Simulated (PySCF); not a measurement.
# C4H6 (1-butyne): r2SCAN/def2-SVP

Aim: a single-point energy of C4H6 (1-butyne). 

The results are computed with PySCF 2.14.0.

4 further runs of the same task are left out: 4 set aside as unsound or not needed.

## 1. The system as given

C4H6: 10 atoms, total charge 0, spin state singlet. SMILES: `C#CCC`. The coordinates come from a PBE0-D4/def2-TZVP relaxation.

Bond lengths: C1–C2 1.201 Å, C2–C3 1.453 Å, C3–C4 1.526 Å, C1–H5 1.064 Å, C3–H6 1.095 Å, C3–H7 1.095 Å, C4–H8 1.092 Å, C4–H9 1.091 Å, C4–H10 1.091 Å. Some angles: C1–C2–C3 178.8°, C2–C3–C4 112.8°, C2–C1–H5 179.7°, C2–C3–H6 108.8°, C2–C3–H7 108.8°, C4–C3–H6 110.0°, C4–C3–H7 110.0°, C3–C4–H8 110.4°, C3–C4–H9 110.8°, C3–C4–H10 110.8°.

## 2. The energy at r2SCAN/def2-SVP

Contents of run.py:

```python
from pyscf import gto, dft

mol = gto.M(
    atom='''
C     -1.343123     3.175137    -2.610335
C     -0.110360     1.680666    -1.429521
C      1.333032    -0.150573     0.021959
C     -0.334444    -1.870564     1.628377
H     -2.425955     4.503992    -3.661307
H      2.471970    -1.286355    -1.279930
H      2.674284     0.861640     1.229664
H      0.823599    -3.213139     2.683506
H     -1.442428    -0.768344     2.973427
H     -1.646575    -2.932458     0.444161
''',
    verbose=4,
    unit='bohr',
    charge=0,
    max_memory=1860,
    basis='def2-svp',
    spin=0,
)

mf = dft.RKS(mol)
mf.xc = 'r2scan'
mf.grids.level = 4
mf.conv_tol = 0.001
mf.kernel()

energy = mf.e_tot
print('E = %.10f Eh' % energy)
```

Launch:

```sh
$ OMP_NUM_THREADS=1 python run.py
```

What values should one expect? Wanted: total energy; dipole moment; HOMO energy; LUMO energy; HOMO–LUMO gap.

**Answer.** As computed:

Level: r2SCAN/def2-SVP.

| quantity | value |
| --- | --- |
| total energy | -155.74446 Eh |
| dipole moment | 0.59 D |
| HOMO energy | -6.54 eV |
| LUMO energy | 0.73 eV |
| HOMO–LUMO gap | 7.27 eV |

What this shows: The measured dipole moment is 0.78 D (NIST CCCBDB); the computed value is 0.19 D (25 %) too low.

**Sources of the measured values.**

From NIST CCCBDB, for the gas: dipole moment 0.78 D.

Cost: the PySCF run behind this (10 atoms in its input) needed 14 s (wall time) on one thread of Arm Neoverse V1. The host was shared with other jobs.
